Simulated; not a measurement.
# CH₄ (triplet): wave-function methods side by side at distance H1–H2 along a hydrogen transfer = 0.787 Å, cc-pVDZ

How much of the correlation energy of CH₄ (triplet) does each wave-function method recover here?

Method: cc-pVDZ, core rule «outside noble gas», up to 1 orbitals frozen; program: unnamed code, Gaussian basis.

The runs, in order: UHF; CCSD(T) on ROHF; CCSD(T) on UHF; BCCD(T) on ROHF; CISD; CCSDT(Q) on ROHF; CCSDT(Q) on UHF; CISDTQ; CCSDTQ on ROHF; CCSDTQ on UHF; CASSCF and MRCISD+Q, 4 electrons in 4 orbitals; CASSCF and NEVPT2, 4 electrons in 4 orbitals; CASSCF and MRCISD+Q, 8 electrons in 8 orbitals; CASSCF and NEVPT2, 8 electrons in 8 orbitals; Full CI.

**1. The system**

The geometry derives from fragments relaxed apart (PBE0/def2-TZVP) and kept rigid, so it is no stationary point. A hydrogen atom is moved between rigid fragments.

5 atoms, charge 0, spin multiplicity 3.

Atoms are counted from 1 here; the program's logs count them from 0.

Bond lengths: H1–H2 0.787 Å, H2–C3 1.341 Å, C3–H4 1.079 Å, C3–H5 1.079 Å. Angles: H1–H2–C3 180.0°, H2–C3–H4 112.6°, H2–C3–H5 112.6°, H4–C3–H5 134.8°.

In the tables R marks a restricted open-shell determinant and U an unrestricted one; 'valence' is the active space of 8 electrons in 8 orbitals; 'pair' is the active space of 4 electrons in 4 orbitals; energies count from the table's Hartree-Fock row.

**2. UHF**

in.yaml

```yaml
crystal:
  periodic: [false, false, false]
  atoms:
    - {symbol: H, position_ang: [-1.962126, 0.000000, 0.000000]}
    - {symbol: H, position_ang: [-1.175126, 0.000000, 0.000000]}
    - {symbol: C, position_ang: [0.165874, 0.000000, 0.000000]}
    - {symbol: H, position_ang: [0.580342, 0.000000, 0.996161]}
    - {symbol: H, position_ang: [0.580342, 0.000000, -0.996161]}
basis:
  gaussian: {orbitals: cc-pVDZ}
magnetization: {spin_polarized: true, initial_magnetization: 2}
hamiltonian: {xc: hf}
output: {orbitals: {seedname: orbitals}}
```

The run is started by

```console
> dft run in.yaml --threads 1 --pin off --events-out ev --progress --plain --max-ram 2764MiB --backend cpu
```

Output:

```text
Functional definition: HF
  name "HF"
  cite "Fock, Z. Phys. 61, 126 (1930) doi:10.1007/BF01340294"
  parent pbe
  exchange = exact_x
  correlation = 0
302 factors; integrals over basis functions are off by at most 1.3e-3 eV
mean field evaluation 1: about -1088.0965 eV, gradient 1.0e1 eV
mean field evaluation 2: about -1088.0964 eV, gradient 1.0e1 eV
mean field evaluation 4: about -1088.9897 eV, gradient 1.4e0 eV
mean field evaluation 8: about -1089.0151 eV, gradient 4.2e-2 eV
mean field -1089.01517355 eV, -40.0205694671 hartree, gradient 4.1e-5 eV, S^2 2.037203; 0 other end points of the search recorded, 0 dependent functions left out
reference -1089.01517355 eV, -40.0205694671 hartree; 6, 4 occupied and 28, 30 virtual orbitals, 302 factors
Total energy: -1089.01517355 eV, -40.0205694671 hartree
```

Run time: 0.12 s. Hardware: 1 thread of AMD EPYC 7R13, shared host.

From the report: ⟨S²⟩ of the determinant 2.037 (pure triplet: 2.00).

**3. CCSD(T) on ROHF**

in.yaml: that of step 2 with these lines changed.

```diff
@@ -10,4 +10,3 @@
   gaussian: {orbitals: cc-pVDZ}
-magnetization: {spin_polarized: true, initial_magnetization: 2}
-hamiltonian: {xc: hf}
-output: {orbitals: {seedname: orbitals}}
+magnetization: {spin_polarized: false, initial_magnetization: 2}
+correlation: {method: ccsd_t, electrons: outside_noble_gas}
```

Launched as before.

Output, cut to the lines that bear on the results:

```text
Functional definition: HF
  name "HF"
  cite "Fock, Z. Phys. 61, 126 (1930) doi:10.1007/BF01340294"
  parent pbe
[...]
302 factors; integrals over basis functions are off by at most 1.3e-3 eV
[...]
mean field -1088.67625965 eV, -40.0081146109 hartree, gradient 1.4e-6 eV, S^2 2.000000; 0 other end points of the search recorded, 0 dependent functions left out
1 core orbitals not correlated: weight in the atoms' cores, before any rotation towards them, 1.000 or more for the frozen orbitals, at most 0.000 for the correlated occupied ones
reference -1088.67625965 eV, -40.0081146109 hartree; 5, 3 occupied and 28, 30 virtual orbitals, 302 factors
second order -3.75318338 eV of doubles, -0.17421535 eV of singles
cycle   1  -4.47638379 eV  change   -5.4e-1 eV  update   4.9e-2
[...]
cycle   9  -4.67668596 eV  change    3.3e-6 eV  update   4.5e-6
perturbative correction -0.08279514 eV, -0.0030426653 hartree
Total energy: -1093.43574076 eV, -40.1830223154 hartree
```

Run time: 0.58 s. Hardware: 1 thread of AMD EPYC 7R13, shared host.

From the report: correlation -4.7595 eV; T1 0.027; largest double amplitude 0.04.

**4. CCSD(T) on UHF**

in.yaml: that of step 3 with these lines changed.

```diff
@@ -10,3 +10,3 @@
   gaussian: {orbitals: cc-pVDZ}
-magnetization: {spin_polarized: false, initial_magnetization: 2}
+magnetization: {spin_polarized: true, initial_magnetization: 2}
 correlation: {method: ccsd_t, electrons: outside_noble_gas}
```

The command is unchanged.

Output, cut to the lines that bear on the results:

```text
Functional definition: HF
  name "HF"
  cite "Fock, Z. Phys. 61, 126 (1930) doi:10.1007/BF01340294"
  parent pbe
[...]
302 factors; integrals over basis functions are off by at most 1.3e-3 eV
[...]
mean field -1089.01517355 eV, -40.0205694671 hartree, gradient 2.2e-6 eV, S^2 2.037203; 1 other end points of the search recorded, 0 dependent functions left out
1 core orbitals not correlated: weight in the atoms' cores, before any rotation towards them, 1.000 or more for the frozen orbitals, at most 0.000 for the correlated occupied ones
reference -1089.01517355 eV, -40.0205694671 hartree; 5, 3 occupied and 28, 30 virtual orbitals, 302 factors
second order -3.57898620 eV of doubles, -0.00000000 eV of singles
cycle   1  -4.12264084 eV  change   -5.4e-1 eV  update   4.8e-2
[...]
cycle   9  -4.34274935 eV  change    5.6e-6 eV  update   6.9e-6
perturbative correction -0.07792031 eV, -0.0028635185 hartree
Total energy: -1093.43584322 eV, -40.1830260807 hartree
```

It took 0.52 s on 1 thread of AMD EPYC 7R13, shared host.

From the report: ⟨S²⟩ of the determinant 2.037 (pure triplet: 2.00); correlation -4.4207 eV; T1 0.013; largest double amplitude 0.04.

**5. BCCD(T) on ROHF**

in.yaml: that of step 4 with these lines changed.

```diff
@@ -10,3 +10,3 @@
   gaussian: {orbitals: cc-pVDZ}
-magnetization: {spin_polarized: true, initial_magnetization: 2}
-correlation: {method: ccsd_t, electrons: outside_noble_gas}
+magnetization: {spin_polarized: false, initial_magnetization: 2}
+correlation: {method: bccd_t, electrons: outside_noble_gas}
```

The command is unchanged.

Output, cut to the lines that bear on the results:

```text
Functional definition: HF
  name "HF"
  cite "Fock, Z. Phys. 61, 126 (1930) doi:10.1007/BF01340294"
  parent pbe
[...]
302 factors; integrals over basis functions are off by at most 1.3e-3 eV
[...]
mean field -1088.67625965 eV, -40.0081146109 hartree, gradient 1.4e-6 eV, S^2 2.000000; 0 other end points of the search recorded, 0 dependent functions left out
1 core orbitals not correlated: weight in the atoms' cores, before any rotation towards them, 1.000 or more for the frozen orbitals, at most 0.000 for the correlated occupied ones
reference -1088.67625965 eV, -40.0081146109 hartree; 5, 3 occupied and 28, 30 virtual orbitals, 302 factors
second order -3.75318338 eV of doubles, -0.17421535 eV of singles
cycle   1  -4.50504578 eV  change   -5.7e-1 eV  update   5.0e-2
[...]
cycle  10  -4.67724968 eV  change    1.5e-7 eV  update   3.2e-6
perturbative correction -0.08188727 eV, -0.0030093015 hartree
Total energy: -1093.43539660 eV, -40.1830096679 hartree
```

Wall time 0.73 s (1 thread of AMD EPYC 7R13, shared host).

From the report: correlation -4.7591 eV; largest double amplitude 0.04.

**6. CISD**

in.yaml: that of step 5 with these lines changed.

```diff
@@ -11,2 +11,2 @@
 magnetization: {spin_polarized: false, initial_magnetization: 2}
-correlation: {method: bccd_t, electrons: outside_noble_gas}
+correlation: {active_space: {ras: {orbitals: [3, 2, 28], electrons: 8, max_holes: 2, max_particles: 2}, fixed_orbitals: true}}
```

Same command.

Output:

```text
Functional definition: HF
  name "HF"
  cite "Fock, Z. Phys. 61, 126 (1930) doi:10.1007/BF01340294"
  parent pbe
  exchange = exact_x
  correlation = 0
302 factors; integrals over basis functions are off by at most 1.3e-3 eV
mean field evaluation 1: about -1088.0261 eV, gradient 1.1e1 eV
mean field evaluation 2: about -1088.0259 eV, gradient 1.1e1 eV
mean field evaluation 4: about -1088.6618 eV, gradient 1.3e0 eV
mean field evaluation 8: about -1088.6763 eV, gradient 2.0e-3 eV
mean field -1088.67625965 eV, -40.0081146109 hartree, gradient 1.4e-6 eV, S^2 2.000000; 0 other end points of the search recorded, 0 dependent functions left out
reference -1088.67625965 eV, -40.0081146109 hartree; 6, 4 occupied and 28, 30 virtual orbitals, 302 factors
state -1093.15596916 eV, -40.1727408989 hartree
Total energy: -1093.15596916 eV, -40.1727408989 hartree
```

Wall time 0.74 s (1 thread of AMD EPYC 7R13, shared host).

From the report: 17,230 determinants.

**7. CCSDT(Q) on ROHF**

in.yaml: that of step 6 with these lines changed.

```diff
@@ -11,2 +11,2 @@
 magnetization: {spin_polarized: false, initial_magnetization: 2}
-correlation: {active_space: {ras: {orbitals: [3, 2, 28], electrons: 8, max_holes: 2, max_particles: 2}, fixed_orbitals: true}}
+correlation: {method: ccsdt_q, electrons: outside_noble_gas}
```

The command is unchanged.

Output, cut to the lines that bear on the results:

```text
Functional definition: HF
  name "HF"
  cite "Fock, Z. Phys. 61, 126 (1930) doi:10.1007/BF01340294"
  parent pbe
[...]
589 factors; integrals over basis functions are off by at most 2.0e-7 eV
[...]
mean field -1088.67626818 eV, -40.0081149243 hartree, gradient 1.5e-6 eV, S^2 2.000000; 0 other end points of the search recorded, 0 dependent functions left out
1 core orbitals not correlated: weight in the atoms' cores, before any rotation towards them, 1.000 or more for the frozen orbitals, at most 0.000 for the correlated occupied ones
reference -1088.67626818 eV, -40.0081149243 hartree; 5, 3 occupied and 28, 30 virtual orbitals, 589 factors
second order -3.75319073 eV of doubles, -0.17421487 eV of singles
cycle   1  -4.47636579 eV  change   -5.4e-1 eV  update   5.4e-2
[...]
cycle  13  -4.77338930 eV  change   -5.6e-7 eV  update   3.7e-7
perturbative correction -0.00346952 eV, -0.0001275024 hartree
Total energy: -1093.45312699 eV, -40.1836612478 hartree
```

It took 4.9 s on 1 thread of AMD EPYC 7R13, shared host.

From the report: correlation -4.7769 eV; T1 0.027; largest double amplitude 0.05.

**8. CCSDT(Q) on UHF**

in.yaml: that of step 7 with these lines changed.

```diff
@@ -10,3 +10,3 @@
   gaussian: {orbitals: cc-pVDZ}
-magnetization: {spin_polarized: false, initial_magnetization: 2}
+magnetization: {spin_polarized: true, initial_magnetization: 2}
 correlation: {method: ccsdt_q, electrons: outside_noble_gas}
```

Same command.

Output, cut to the lines that bear on the results:

```text
Functional definition: HF
  name "HF"
  cite "Fock, Z. Phys. 61, 126 (1930) doi:10.1007/BF01340294"
  parent pbe
[...]
589 factors; integrals over basis functions are off by at most 2.0e-7 eV
[...]
mean field -1089.01518103 eV, -40.0205697418 hartree, gradient 2.2e-6 eV, S^2 2.037203; 1 other end points of the search recorded, 0 dependent functions left out
1 core orbitals not correlated: weight in the atoms' cores, before any rotation towards them, 1.000 or more for the frozen orbitals, at most 0.000 for the correlated occupied ones
reference -1089.01518103 eV, -40.0205697418 hartree; 5, 3 occupied and 28, 30 virtual orbitals, 589 factors
second order -3.57899265 eV of doubles, -0.00000000 eV of singles
cycle   1  -4.12262380 eV  change   -5.4e-1 eV  update   5.2e-2
[...]
cycle  12  -4.43535893 eV  change   -3.4e-7 eV  update   9.5e-7
perturbative correction -0.00332902 eV, -0.0001223391 hartree
Total energy: -1093.45386897 eV, -40.1836885152 hartree
```

Run time: 4.2 s. Hardware: 1 thread of AMD EPYC 7R13, shared host.

From the report: ⟨S²⟩ of the determinant 2.037 (pure triplet: 2.00); correlation -4.4387 eV; T1 0.013; largest double amplitude 0.05.

**9. CISDTQ**

in.yaml: that of step 8 with these lines changed.

```diff
@@ -10,3 +10,3 @@
   gaussian: {orbitals: cc-pVDZ}
-magnetization: {spin_polarized: true, initial_magnetization: 2}
-correlation: {method: ccsdt_q, electrons: outside_noble_gas}
+magnetization: {spin_polarized: false, initial_magnetization: 2}
+correlation: {active_space: {ras: {orbitals: [3, 2, 28], electrons: 8, max_holes: 4, max_particles: 4}, fixed_orbitals: true}}
```

The run is started by

```console
> dft run in.yaml --threads 5 --pin off --events-out ev --progress --plain --max-ram 82944MiB --backend cuda --devices 0, --max-vram 75GiB
```

Output:

```text
Functional definition: HF
  name "HF"
  cite "Fock, Z. Phys. 61, 126 (1930) doi:10.1007/BF01340294"
  parent pbe
  exchange = exact_x
  correlation = 0
302 factors; integrals over basis functions are off by at most 1.3e-3 eV
mean field evaluation 1: about -1088.0261 eV, gradient 1.1e1 eV
mean field evaluation 2: about -1088.0259 eV, gradient 1.1e1 eV
mean field evaluation 4: about -1088.6619 eV, gradient 1.3e0 eV
mean field evaluation 8: about -1088.6763 eV, gradient 2.0e-3 eV
mean field -1088.67625965 eV, -40.0081146109 hartree, gradient 1.4e-6 eV, S^2 2.000000; 0 other end points of the search recorded, 0 dependent functions left out
reference -1088.67625965 eV, -40.0081146109 hartree; 6, 4 occupied and 28, 30 virtual orbitals, 302 factors
state -1093.44708988 eV, -40.1834393882 hartree
Total energy: -1093.44708988 eV, -40.1834393882 hartree
```

It took 2.2 s on 1 × H100 with 5 threads of AMD EPYC 7R13, shared host; peak host memory 0.91 GiB.

From the report: 5,773,304 determinants.

**10. CCSDTQ on ROHF**

in.yaml: that of step 9 with these lines changed.

```diff
@@ -11,2 +11,2 @@
 magnetization: {spin_polarized: false, initial_magnetization: 2}
-correlation: {active_space: {ras: {orbitals: [3, 2, 28], electrons: 8, max_holes: 4, max_particles: 4}, fixed_orbitals: true}}
+correlation: {method: ccsdtq, electrons: outside_noble_gas}
```

Launched as before.

Output, cut to the lines that bear on the results:

```text
Functional definition: HF
  name "HF"
  cite "Fock, Z. Phys. 61, 126 (1930) doi:10.1007/BF01340294"
  parent pbe
[...]
589 factors; integrals over basis functions are off by at most 2.0e-7 eV
[...]
mean field -1088.67626818 eV, -40.0081149243 hartree, gradient 1.5e-6 eV, S^2 2.000000; 0 other end points of the search recorded, 0 dependent functions left out
1 core orbitals not correlated: weight in the atoms' cores, before any rotation towards them, 1.000 or more for the frozen orbitals, at most 0.000 for the correlated occupied ones
reference -1088.67626818 eV, -40.0081149243 hartree; 5, 3 occupied and 28, 30 virtual orbitals, 589 factors
second order -3.75319073 eV of doubles, -0.17421487 eV of singles
cycle   1  -4.47636714 eV  change   -5.4e-1 eV  update   5.4e-2
[...]
cycle  14  -4.77711875 eV  change    1.0e-8 eV  update   2.2e-7
Total energy: -1093.45338693 eV, -40.1836708003 hartree
```

Run time: 7.5 s. Hardware: 1 × H100 with 5 threads of AMD EPYC 7R13, shared host; peak host memory 0.85 GiB.

From the report: correlation -4.7771 eV; T1 0.027; largest double amplitude 0.05.

[end of part 1 of 2]
